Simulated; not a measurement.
According to PBE (plane waves, PAW), KTaO3 in the cubic perovskite structure (Pm-3m) relaxes to a = 4.024 Å. K has 12 nearest neighbours from 2.85 Å (cuboctahedral); Ta has 6 nearest neighbours from 2.01 Å (octahedral). Against the elements it lies at -2.64 eV/atom, with no fitted shifts.

The Kohn–Sham gap is 2.16 eV (indirect). The valence maximum lies at R and the conduction minimum at Γ.

Measured, for comparison: gap (eV) 3.64 [indirect; temperature not stated; as given in Burak Himmetoglu, Anderson Janotti, Journal of Physics Condensed Matter (2016), arXiv:1601.06205] against 2.16 (no spin–orbit coupling). The calculation is for a static lattice.

Symmetry was held in the PBE relaxation. No spin polarisation was allowed. The references are the lowest solids computed at this level, not always the standard phases (solids in place of the gases). Spin–orbit coupling is left out wherever it is not named.

Potentials: the later of the program's two PAW sets.
